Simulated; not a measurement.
# SiC (singlet): from Hartree-Fock to the top rungs at distance Si1–C2 = 1.319 Å, cc-pVDZ, part 2 of 2

Gaussian basis; cc-pVDZ, core rule «outside noble gas», up to 6 orbitals frozen. The steps go on from the part before.

## (8) CCSDT(Q) on UHF

Input file in.yaml:

```yaml
crystal:
  periodic: [false, false, false]
  atoms:
    - {symbol: Si, position_ang: [0.000000, 0.000000, 0.000000]}
    - {symbol: C, position_ang: [0.000000, 0.000000, 1.319000]}
basis:
  gaussian: {orbitals: cc-pVDZ}
magnetization: {spin_polarized: true, initial_magnetization: 0}
correlation: {method: ccsdt_q, electrons: outside_noble_gas}
```

Started as:

```bash
> dft run in.yaml --threads 1 --pin off --events-out ev --progress --plain --max-ram 2393MiB
```

The log of the run:

```text
Functional definition: HF
  name "HF"
  cite "Fock, Z. Phys. 61, 126 (1930) doi:10.1007/BF01340294"
  parent pbe
  exchange = exact_x
  correlation = 0
583 factors; integrals over basis functions are off by at most 1.9e-7 eV
mean field evaluation 1: about -8878.3209 eV, gradient 2.0e1 eV
mean field evaluation 2: about -8878.4314 eV, gradient 2.0e1 eV
mean field evaluation 4: about -8881.2088 eV, gradient 2.0e0 eV
mean field evaluation 8: about -8881.4147 eV, gradient 6.9e-2 eV
mean field evaluation 16: about -8881.5851 eV, gradient 1.2e0 eV
mean field evaluation 32: about -8882.1445 eV, gradient 1.1e-1 eV
mean field evaluation 64: about -8881.8998 eV, gradient 2.7e0 eV
mean field evaluation 96: about -8876.6159 eV, gradient 1.7e1 eV
mean field evaluation 128: about -8882.0324 eV, gradient 5.3e-1 eV
mean field evaluation 160: about -8879.5269 eV, gradient 1.6e1 eV
mean field evaluation 192: about -8876.0540 eV, gradient 1.5e1 eV
mean field evaluation 224: about -8881.4148 eV, gradient 9.0e-3 eV
mean field evaluation 256: about -8882.2493 eV, gradient 8.2e-2 eV
mean field evaluation 288: about -8881.4216 eV, gradient 2.6e0 eV
mean field evaluation 320: about -8878.6646 eV, gradient 7.4e-3 eV
mean field evaluation 352: about -8881.9671 eV, gradient 7.9e-1 eV
mean field evaluation 384: about -8880.0289 eV, gradient 1.1e0 eV
mean field evaluation 416: about -8880.8770 eV, gradient 6.6e0 eV
mean field evaluation 448: about -8877.6353 eV, gradient 1.3e-1 eV
mean field evaluation 480: about -8876.7759 eV, gradient 1.2e-1 eV
mean field evaluation 512: about -8881.1978 eV, gradient 4.8e0 eV
mean field evaluation 544: about -8877.9136 eV, gradient 4.6e0 eV
mean field evaluation 576: about -8880.7514 eV, gradient 1.0e1 eV
mean field evaluation 608: about -8881.3966 eV, gradient 7.9e-1 eV
mean field evaluation 640: about -8881.9985 eV, gradient 5.9e-4 eV
mean field evaluation 672: about -8881.9983 eV, gradient 5.3e-2 eV
mean field evaluation 704: about -8882.2375 eV, gradient 3.4e-1 eV
mean field evaluation 736: about -8881.4171 eV, gradient 8.0e-1 eV
mean field evaluation 768: about -8879.8261 eV, gradient 3.5e0 eV
mean field evaluation 800: about -8877.6353 eV, gradient 5.1e-4 eV
mean field evaluation 832: about -8876.2160 eV, gradient 1.1e1 eV
mean field evaluation 864: about -8881.8498 eV, gradient 4.6e-1 eV
mean field -8882.24951455 eV, -326.4166490548 hartree, gradient 3.1e-6 eV, S^2 1.306550; 14 other end points of the search recorded, 0 dependent functions left out
determinant -8882.24951455 eV, -326.4166490548 hartree, with singles and doubles -8887.36437326 eV, -326.6046166452 hartree
determinant -8882.14497606 eV, -326.4128073362 hartree, with singles and doubles -8887.40838358 eV, -326.6062339949 hartree
determinant -8881.99845047 eV, -326.4074226198 hartree, with singles and doubles -8886.76129652 eV, -326.5824539839 hartree
determinant -8881.95037493 eV, -326.4056558766 hartree, with singles and doubles -8887.45839105 eV, -326.6080717353 hartree
determinant -8881.41482340 eV, -326.3859747207 hartree, with singles and doubles -8887.64201719 eV, -326.6148198716 hartree
determinant -8880.03787474 eV, -326.3353727910 hartree, with singles and doubles -8884.64013286 eV, -326.5045026571 hartree
determinant -8882.24951455 eV, -326.4166490548 hartree, with singles and doubles -8887.51644588 eV, -326.6102052112 hartree
determinant -8882.14497606 eV, -326.4128073362 hartree, with singles and doubles -8887.64544573 eV, -326.6149458680 hartree
determinant -8881.95037493 eV, -326.4056558766 hartree, with singles and doubles -8887.59853282 eV, -326.6132218506 hartree
determinant -8881.41482340 eV, -326.3859747207 hartree, with singles and doubles -8887.64240962 eV, -326.6148342930 hartree
6 core orbitals not correlated: weight in the atoms' cores, before any rotation towards them, 1.000 or more for the frozen orbitals, at most 0.000 for the correlated occupied ones
reference -8882.24951455 eV, -326.4166490548 hartree; 4, 4 occupied and 22, 22 virtual orbitals, 583 factors
second order -4.00827212 eV of doubles, -0.00000000 eV of singles
cycle   1  -4.32617473 eV  change   -3.2e-1 eV  update   1.1e-1
cycle   2  -4.75536530 eV  change   -4.3e-1 eV  update   6.9e-2
cycle   3  -5.25033483 eV  change   -4.9e-1 eV  update   6.2e-2
cycle   4  -5.33228540 eV  change   -8.2e-2 eV  update   4.1e-2
cycle   5  -5.43154644 eV  change   -9.9e-2 eV  update   3.2e-2
cycle   6  -5.56798591 eV  change   -1.4e-1 eV  update   2.4e-2
cycle   7  -5.62810571 eV  change   -6.0e-2 eV  update   1.9e-2
cycle   8  -5.72892139 eV  change   -1.0e-1 eV  update   1.4e-2
cycle   9  -5.80003666 eV  change   -7.1e-2 eV  update   8.5e-3
cycle  10  -5.79369677 eV  change    6.3e-3 eV  update   5.9e-3
cycle  11  -5.82498818 eV  change   -3.1e-2 eV  update   3.5e-3
cycle  12  -5.83482209 eV  change   -9.8e-3 eV  update   2.2e-3
cycle  13  -5.83860374 eV  change   -3.8e-3 eV  update   1.2e-3
cycle  14  -5.84329623 eV  change   -4.7e-3 eV  update   6.8e-4
cycle  15  -5.84239367 eV  change    9.0e-4 eV  update   3.4e-4
cycle  16  -5.84259927 eV  change   -2.1e-4 eV  update   1.9e-4
cycle  17  -5.84306824 eV  change   -4.7e-4 eV  update   9.5e-5
cycle  18  -5.84285936 eV  change    2.1e-4 eV  update   4.4e-5
cycle  19  -5.84286506 eV  change   -5.7e-6 eV  update   2.5e-5
cycle  20  -5.84277940 eV  change    8.6e-5 eV  update   1.5e-5
cycle  21  -5.84274954 eV  change    3.0e-5 eV  update   7.8e-6
cycle  22  -5.84274148 eV  change    8.1e-6 eV  update   4.1e-6
cycle  23  -5.84273146 eV  change    1.0e-5 eV  update   2.1e-6
cycle  24  -5.84272339 eV  change    8.1e-6 eV  update   1.3e-6
cycle  25  -5.84271598 eV  change    7.4e-6 eV  update   8.4e-7
cycle  26  -5.84271315 eV  change    2.8e-6 eV  update   4.7e-7
cycle  27  -5.84271334 eV  change   -1.9e-7 eV  update   3.2e-7
perturbative correction -0.10834077 eV, -0.0039814498 hartree
Total energy: -8888.20056866 eV, -326.6353462596 hartree
```

Wall time 8 s (1 thread of Arm Neoverse V2, shared host).

From the report: ⟨S²⟩ of the determinant 1.307 (pure singlet: 0.00); correlation -5.9511 eV; T1 0.165; largest double amplitude 0.35. The determinant is far from a pure spin state, so its energy mixes those of several spin states (harmless only where they are near-degenerate, as at dissociation).

## (9) CCSDTQ on RHF

Input file in.yaml:

```yaml
crystal:
  periodic: [false, false, false]
  atoms:
    - {symbol: Si, position_ang: [0.000000, 0.000000, 0.000000]}
    - {symbol: C, position_ang: [0.000000, 0.000000, 1.319000]}
basis:
  gaussian: {orbitals: cc-pVDZ}
magnetization: {spin_polarized: false}
correlation: {method: ccsdtq, electrons: outside_noble_gas}
```

Launched as before.

The log of the run:

```text
Functional definition: HF
  name "HF"
  cite "Fock, Z. Phys. 61, 126 (1930) doi:10.1007/BF01340294"
  parent pbe
  exchange = exact_x
  correlation = 0
583 factors; integrals over basis functions are off by at most 1.9e-7 eV
mean field evaluation 1: about -8878.4039 eV, gradient 2.8e1 eV
mean field evaluation 2: about -8878.4102 eV, gradient 2.8e1 eV
mean field evaluation 4: about -8881.2114 eV, gradient 2.9e0 eV
mean field evaluation 8: about -8881.4148 eV, gradient 9.5e-2 eV
mean field evaluation 16: about -8881.3416 eV, gradient 1.7e0 eV
mean field evaluation 32: about -8880.6569 eV, gradient 8.5e0 eV
mean field evaluation 64: about -8878.6646 eV, gradient 5.0e-3 eV
mean field -8881.41482340 eV, -326.3859747206 hartree, gradient 2.0e-6 eV, S^2 0.000000; 3 other end points of the search recorded, 0 dependent functions left out; unrestricted orbitals would lower it
mean field evaluation 96: about -8882.1151 eV, gradient 1.6e0 eV
determinant -8881.41482340 eV, -326.3859747206 hartree, with singles and doubles -8887.64319145 eV, -326.6148630248 hartree
determinant -8878.66456055 eV, -326.2849044252 hartree, with singles and doubles -8883.79224849 eV, -326.4733434812 hartree
6 core orbitals not correlated: weight in the atoms' cores, before any rotation towards them, 1.000 or more for the frozen orbitals, at most 0.000 for the correlated occupied ones
reference -8881.41482340 eV, -326.3859747206 hartree; 4, 4 occupied and 22, 22 virtual orbitals, 583 factors
second order -5.32175047 eV of doubles, -0.00000000 eV of singles
cycle   1  -5.51532163 eV  change   -1.9e-1 eV  update   1.7e-1
cycle   2  -6.07570286 eV  change   -5.6e-1 eV  update   1.0e-1
cycle   3  -6.64760626 eV  change   -5.7e-1 eV  update   7.3e-2
cycle   4  -6.68162554 eV  change   -3.4e-2 eV  update   3.6e-2
cycle   5  -6.72568510 eV  change   -4.4e-2 eV  update   2.4e-2
cycle   6  -6.76577819 eV  change   -4.0e-2 eV  update   9.6e-3
cycle   7  -6.75989948 eV  change    5.9e-3 eV  update   6.9e-3
cycle   8  -6.75282821 eV  change    7.1e-3 eV  update   3.1e-3
cycle   9  -6.76341157 eV  change   -1.1e-2 eV  update   1.8e-3
cycle  10  -6.76000617 eV  change    3.4e-3 eV  update   1.0e-3
cycle  11  -6.75973295 eV  change    2.7e-4 eV  update   6.2e-4
cycle  12  -6.76027186 eV  change   -5.4e-4 eV  update   2.9e-4
cycle  13  -6.76031048 eV  change   -3.9e-5 eV  update   1.5e-4
cycle  14  -6.76027905 eV  change    3.1e-5 eV  update   5.0e-5
cycle  15  -6.76031001 eV  change   -3.1e-5 eV  update   2.7e-5
cycle  16  -6.76030598 eV  change    4.0e-6 eV  update   1.2e-5
cycle  17  -6.76029906 eV  change    6.9e-6 eV  update   4.5e-6
cycle  18  -6.76029831 eV  change    7.5e-7 eV  update   2.2e-6
cycle  19  -6.76029495 eV  change    3.4e-6 eV  update   1.0e-6
cycle  20  -6.76029429 eV  change    6.6e-7 eV  update   4.9e-7
Total energy: -8888.17511769 eV, -326.6344109535 hartree
```

Wall time 23 s (1 thread of Arm Neoverse V2, shared host); peak memory 0.25 GiB.

From the report: correlation -6.7603 eV; T1 0.091; largest double amplitude 0.27.

## (10) CASSCF and MRCISD+Q, 2 electrons in 2 orbitals

in.yaml, as its differences from that of step 9:

```diff
@@ -7,3 +7,2 @@
   gaussian: {orbitals: cc-pVDZ}
-magnetization: {spin_polarized: false}
-correlation: {method: ccsdtq, electrons: outside_noble_gas}
+correlation: {method: fic_mrcisd_q, electrons: outside_noble_gas, active_space: {window: {electrons: 2, orbitals: 2}}}
```

The command is unchanged.

The log of the run:

```text
Functional definition: HF
  name "HF"
  cite "Fock, Z. Phys. 61, 126 (1930) doi:10.1007/BF01340294"
  parent pbe
  exchange = exact_x
  correlation = 0
318 factors; integrals over basis functions are off by at most 1.2e-3 eV
mean field evaluation 1: about -8878.4044 eV, gradient 2.8e1 eV
mean field evaluation 2: about -8878.4102 eV, gradient 2.8e1 eV
mean field evaluation 4: about -8881.2111 eV, gradient 2.9e0 eV
mean field evaluation 8: about -8881.4147 eV, gradient 9.5e-2 eV
mean field evaluation 16: about -8873.1268 eV, gradient 4.8e1 eV
mean field evaluation 32: about -8881.4142 eV, gradient 2.8e-1 eV
mean field -8881.41471405 eV, -326.3859707021 hartree, gradient 1.7e-6 eV, S^2 0.000000; 2 other end points of the search recorded, 0 dependent functions left out; unrestricted orbitals would lower it
reference -8881.41471405 eV, -326.3859707021 hartree; 10, 10 occupied and 22, 22 virtual orbitals, 318 factors
state -8882.38018992 eV, -326.4214512860 hartree
contracted CI cycle   1: correlation 0.00000000 eV, 0.0000000000 hartree, residual 1.70e1 eV
contracted CI cycle   2: correlation -4.70451758 eV, -0.1728878323 hartree, residual 3.66e0 eV
contracted CI cycle   3: correlation -4.99705298 eV, -0.1836383099 hartree, residual 1.22e0 eV
contracted CI cycle   4: correlation -5.03293113 eV, -0.1849568076 hartree, residual 4.57e-1 eV
contracted CI cycle   5: correlation -5.03783601 eV, -0.1851370585 hartree, residual 1.65e-1 eV
contracted CI cycle   6: correlation -5.03857799 eV, -0.1851643260 hartree, residual 7.40e-2 eV
contracted CI cycle   7: correlation -5.03876674 eV, -0.1851712624 hartree, residual 4.45e-2 eV
contracted CI cycle   8: correlation -5.03883488 eV, -0.1851737665 hartree, residual 2.13e-2 eV
contracted CI cycle   9: correlation -5.03884687 eV, -0.1851742071 hartree, residual 7.54e-3 eV
contracted CI cycle  10: correlation -5.03884814 eV, -0.1851742538 hartree, residual 2.43e-3 eV
contracted CI cycle  11: correlation -5.03884828 eV, -0.1851742590 hartree, residual 8.00e-4 eV
contracted CI cycle  12: correlation -5.03884830 eV, -0.1851742595 hartree, residual 2.44e-4 eV
state -8882.38018992 eV, -326.4214512860 hartree; corrected -8888.03587106 eV, -326.6292937344 hartree
Total energy: -8888.03587106 eV, -326.6292937344 hartree
```

It took 0.54 s on 1 thread of Arm Neoverse V2, shared host.

From the report: 4 determinants; active occupations 1.77, 0.23.

## (11) CASSCF and NEVPT2, 2 electrons in 2 orbitals

Input file in.yaml:

```yaml
crystal:
  periodic: [false, false, false]
  atoms:
    - {symbol: Si, position_ang: [0.000000, 0.000000, 0.000000]}
    - {symbol: C, position_ang: [0.000000, 0.000000, 1.319000]}
basis:
  gaussian: {orbitals: cc-pVDZ}
correlation: {method: sc_nevpt2, electrons: outside_noble_gas, active_space: {window: {electrons: 2, orbitals: 2}}}
```

Launched as before.

The log of the run:

```text
Functional definition: HF
  name "HF"
  cite "Fock, Z. Phys. 61, 126 (1930) doi:10.1007/BF01340294"
  parent pbe
  exchange = exact_x
  correlation = 0
318 factors; integrals over basis functions are off by at most 1.2e-3 eV
mean field evaluation 1: about -8878.4044 eV, gradient 2.8e1 eV
mean field evaluation 2: about -8878.4102 eV, gradient 2.8e1 eV
mean field evaluation 4: about -8881.2111 eV, gradient 2.9e0 eV
mean field evaluation 8: about -8881.4147 eV, gradient 9.5e-2 eV
mean field evaluation 16: about -8873.1268 eV, gradient 4.8e1 eV
mean field evaluation 32: about -8881.4142 eV, gradient 2.8e-1 eV
mean field -8881.41471405 eV, -326.3859707021 hartree, gradient 1.7e-6 eV, S^2 0.000000; 2 other end points of the search recorded, 0 dependent functions left out; unrestricted orbitals would lower it
reference -8881.41471405 eV, -326.3859707021 hartree; 10, 10 occupied and 22, 22 virtual orbitals, 318 factors
state -8882.38018992 eV, -326.4214512860 hartree
state -8882.38018992 eV, -326.4214512860 hartree; corrected -8887.33293834 eV, -326.6034614333 hartree
Total energy: -8887.33293834 eV, -326.6034614333 hartree
```

Wall time 0.42 s (1 thread of Arm Neoverse V2, shared host).

From the report: 4 determinants; active occupations 1.77, 0.23.

## (12) CASSCF and MRCISD+Q, 8 electrons in 8 orbitals

Input file in.yaml:

```yaml
crystal:
  periodic: [false, false, false]
  atoms:
    - {symbol: Si, position_ang: [0.000000, 0.000000, 0.000000]}
    - {symbol: C, position_ang: [0.000000, 0.000000, 1.319000]}
basis:
  gaussian: {orbitals: cc-pVDZ}
correlation: {method: fic_mrcisd_q, electrons: outside_noble_gas, active_space: {window: {electrons: 8, orbitals: 8}, shells: [{species: C, l: s, shell: 2}, {species: C, l: p, shell: 2}, {species: Si, l: s, shell: 3}, {species: Si, l: p, shell: 3}]}}
```

Same command.

The log of the run:

```text
Functional definition: HF
  name "HF"
  cite "Fock, Z. Phys. 61, 126 (1930) doi:10.1007/BF01340294"
  parent pbe
  exchange = exact_x
  correlation = 0
583 factors; integrals over basis functions are off by at most 1.9e-7 eV
mean field evaluation 1: about -8878.4039 eV, gradient 2.8e1 eV
mean field evaluation 2: about -8878.4102 eV, gradient 2.8e1 eV
mean field evaluation 4: about -8881.2114 eV, gradient 2.9e0 eV
mean field evaluation 8: about -8881.4148 eV, gradient 9.5e-2 eV
mean field evaluation 16: about -8873.1273 eV, gradient 4.8e1 eV
mean field evaluation 32: about -8881.4143 eV, gradient 2.8e-1 eV
mean field -8881.41482340 eV, -326.3859747206 hartree, gradient 2.0e-6 eV, S^2 0.000000; 2 other end points of the search recorded, 0 dependent functions left out; unrestricted orbitals would lower it
reference -8881.41482340 eV, -326.3859747206 hartree; 10, 10 occupied and 22, 22 virtual orbitals, 583 factors
state -8885.29131239 eV, -326.5284330635 hartree
contracted CI cycle   1: correlation 0.00000000 eV, 0.0000000000 hartree, residual 1.29e1 eV
contracted CI cycle   2: correlation -2.63019554 eV, -0.0966579032 hartree, residual 2.60e0 eV
contracted CI cycle   3: correlation -2.72757109 eV, -0.1002363886 hartree, residual 5.73e-1 eV
contracted CI cycle   4: correlation -2.73199382 eV, -0.1003989210 hartree, residual 1.58e-1 eV
contracted CI cycle   5: correlation -2.73232052 eV, -0.1004109270 hartree, residual 4.48e-2 eV
contracted CI cycle   6: correlation -2.73234786 eV, -0.1004119320 hartree, residual 1.13e-2 eV
contracted CI cycle   7: correlation -2.73234959 eV, -0.1004119953 hartree, residual 2.50e-3 eV
contracted CI cycle   8: correlation -2.73234968 eV, -0.1004119986 hartree, residual 5.92e-4 eV
state -8885.29131239 eV, -326.5284330635 hartree; corrected -8888.16548222 eV, -326.6340568568 hartree
Total energy: -8888.16548222 eV, -326.6340568568 hartree
Checks for a lower state left out: starts, orbital_swaps
```

It took 3.2 s on 1 thread of Arm Neoverse V2, shared host.

From the report: 1,284 determinants; active occupations 1.98, 1.93, 1.93, 1.76, 0.23, 0.08, 0.08, 0.02.

## (13) CASSCF and NEVPT2, 8 electrons in 8 orbitals

Input file in.yaml:

```yaml
crystal:
  periodic: [false, false, false]
  atoms:
    - {symbol: Si, position_ang: [0.000000, 0.000000, 0.000000]}
    - {symbol: C, position_ang: [0.000000, 0.000000, 1.319000]}
basis:
  gaussian: {orbitals: cc-pVDZ}
correlation: {method: sc_nevpt2, electrons: outside_noble_gas, active_space: {window: {electrons: 8, orbitals: 8}, shells: [{species: C, l: s, shell: 2}, {species: C, l: p, shell: 2}, {species: Si, l: s, shell: 3}, {species: Si, l: p, shell: 3}]}}
```

Launched as before.

The log of the run:

```text
Functional definition: HF
  name "HF"
  cite "Fock, Z. Phys. 61, 126 (1930) doi:10.1007/BF01340294"
  parent pbe
  exchange = exact_x
  correlation = 0
583 factors; integrals over basis functions are off by at most 1.9e-7 eV
mean field evaluation 1: about -8878.4039 eV, gradient 2.8e1 eV
mean field evaluation 2: about -8878.4102 eV, gradient 2.8e1 eV
mean field evaluation 4: about -8881.2114 eV, gradient 2.9e0 eV
mean field evaluation 8: about -8881.4148 eV, gradient 9.5e-2 eV
mean field evaluation 16: about -8873.1273 eV, gradient 4.8e1 eV
mean field evaluation 32: about -8881.4143 eV, gradient 2.8e-1 eV
mean field -8881.41482340 eV, -326.3859747206 hartree, gradient 2.0e-6 eV, S^2 0.000000; 2 other end points of the search recorded, 0 dependent functions left out; unrestricted orbitals would lower it
reference -8881.41482340 eV, -326.3859747206 hartree; 10, 10 occupied and 22, 22 virtual orbitals, 583 factors
state -8885.29131239 eV, -326.5284330635 hartree
state -8885.29131239 eV, -326.5284330635 hartree; corrected -8887.53279876 eV, -326.6108061683 hartree
Total energy: -8887.53279876 eV, -326.6108061683 hartree
Checks for a lower state left out: starts, orbital_swaps
```

It took 2.6 s on 1 thread of Arm Neoverse V2, shared host.

From the report: 1,284 determinants; active occupations 1.98, 1.93, 1.93, 1.76, 0.23, 0.08, 0.08, 0.02.

## (14) Natural occupations

Natural occupations of the CASSCF valence state about the gap (report; correlated orbitals 1 to 8): 1.981, 1.928, 1.928, 1.763, 0.233, 0.075, 0.075, 0.016. The count of effectively unpaired electrons, Σ n²(2 − n)², is 0.43; a single determinant of this spin has 0.

## (15) All levels against the top one

The yardstick is RCCSDTQ, where the cluster series has nearly closed. Rows without a time come out of other runs: HF, MP2 and CCSD of CCSD(T), CCSDT of CCSDT(Q), CASSCF and MRCISD of the multireference runs.

Differences are taken before rounding.

| method | energy from the lowest RHF (kcal/mol) | from RCCSDTQ (kcal/mol) | time |
| --- | --- | --- | --- |
| RHF | 0.00 | +155.90 |  |
| UHF | -19.25 | +136.65 |  |
| RMP2 | -122.72 | +33.18 |  |
| UMP2 | -111.68 | +44.22 |  |
| CISD | -129.28 | +26.62 | 0.69 s |
| RCCSD | -143.61 | +12.29 |  |
| UCCSD | -140.71 | +15.19 |  |
| RCCSD(T) | -154.72 | +1.18 | 0.45 s |
| UCCSD(T) | -149.67 | +6.23 | 2.6 s |
| BCCD(T) | -154.02 | +1.88 | 0.51 s |
| RCCSDT | -154.97 | +0.92 |  |
| UCCSDT | -153.99 | +1.91 |  |
| RCCSDT(Q) | -156.47 | -0.57 | 1.4 s |
| UCCSDT(Q) | -156.49 | -0.59 | 8 s |
| RCCSDTQ | -155.90 | 0 | 23 s |
| CASSCF pair | -22.26 | +133.63 |  |
| NEVPT2 pair | -136.48 | +19.42 | 0.42 s |
| MRCISD pair | -138.46 | +17.44 |  |
| MRCISD+Q pair | -152.69 | +3.21 | 0.54 s |
| CASSCF valence | -89.40 | +66.50 |  |
| NEVPT2 valence | -141.09 | +14.81 | 2.6 s |
| MRCISD valence | -152.41 | +3.49 |  |
| MRCISD+Q valence | -155.68 | +0.22 | 3.2 s |

Among the levels timed on like hardware and quicker than the yardstick, those that no quicker one beats, quickest first: NEVPT2 pair (0.42 s, +19.42 kcal/mol); RCCSD(T) (0.45 s, +1.18 kcal/mol); RCCSDT(Q) (1.4 s, -0.57 kcal/mol); MRCISD+Q valence (3.2 s, +0.22 kcal/mol).


## (16) Outcome

The summary covers parts 1 to 2.

| quantity | value |
| --- | --- |
| RCCSDTQ below the RHF energy | -6.7604 eV |
| RMP2 from RCCSDTQ | +33.18 kcal/mol |
| UMP2 from RCCSDTQ | +44.22 kcal/mol |
| RCCSD from RCCSDTQ | +12.29 kcal/mol |
| RCCSD(T) from RCCSDTQ | +1.18 kcal/mol |
| UCCSD(T) from RCCSDTQ | +6.23 kcal/mol |
| RCCSDT(Q) from RCCSDTQ | -0.57 kcal/mol |
| UCCSDT(Q) from RCCSDTQ | -0.59 kcal/mol |
| NEVPT2 pair from RCCSDTQ | +19.42 kcal/mol |
| MRCISD+Q pair from RCCSDTQ | +3.21 kcal/mol |
| NEVPT2 valence from RCCSDTQ | +14.81 kcal/mol |
| levels within 1 kcal/mol (43 meV) | RCCSDT, RCCSDT(Q), UCCSDT(Q), MRCISD+Q valence |
| T1 diagnostic | 0.086 |
| effectively unpaired electrons | 0.43 |

RCCSD(T) lands +1.18 kcal/mol from the yardstick (0.8 % of the correlation energy). CCSD(T) misses by +1.18 kcal/mol on the restricted determinant and by +6.23 kcal/mol on the unrestricted one; the two need not hold the same state or core. The occupations show some static correlation. Of the multireference levels listed MRCISD+Q valence comes nearest in total energy (+0.22 kcal/mol), which doesn't show that its space is the better one. These misses are within one basis, not against nature.

For cost: MRCISD+Q valence gets within 0.22 kcal/mol in 3.2 s, where RCCSDTQ took 23 s; the quickest level in the cost chart, NEVPT2 pair, takes 0.42 s and misses by 19.42 kcal/mol.
